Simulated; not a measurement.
With plane-wave PAW HSE06, LaAlO$_{3}$ in the cubic perovskite structure (Pm-3m) relaxes to a = 3.776 Å. Al has 6 nearest neighbours from 1.89 Å (octahedral); La has 12 nearest neighbours from 2.67 Å (cuboctahedral).

The Kohn–Sham gap is 4.88 eV (indirect). The valence maximum lies at R and the conduction minimum at Γ.

The bulk modulus is 213 GPa. Bader charges are Al +2.59, La +2.21, O -1.60 e.

Measured, for comparison: a (Å) 3.810 [high temperature; as given in Fedwa El-Mellouhi, Edward N. Brothers, Melissa J. Lucero et al., Physical Review B (2013), arXiv:1211.6371] against 3.776. The calculation is for a static lattice.

This is a known high-temperature phase of the composition, computed here at zero pressure and temperature. Symmetry was held in the HSE06 relaxation; its stability against distortions is not shown here. The hybrid was solved on a coarse mesh, the path and, where they were found, the r²SCAN edge points; its band edges are the extreme levels among these. Scalar-relativistic: spin–orbit coupling is off unless named, which matters more the heavier the elements.

Potentials: the later of the program's two PAW sets.
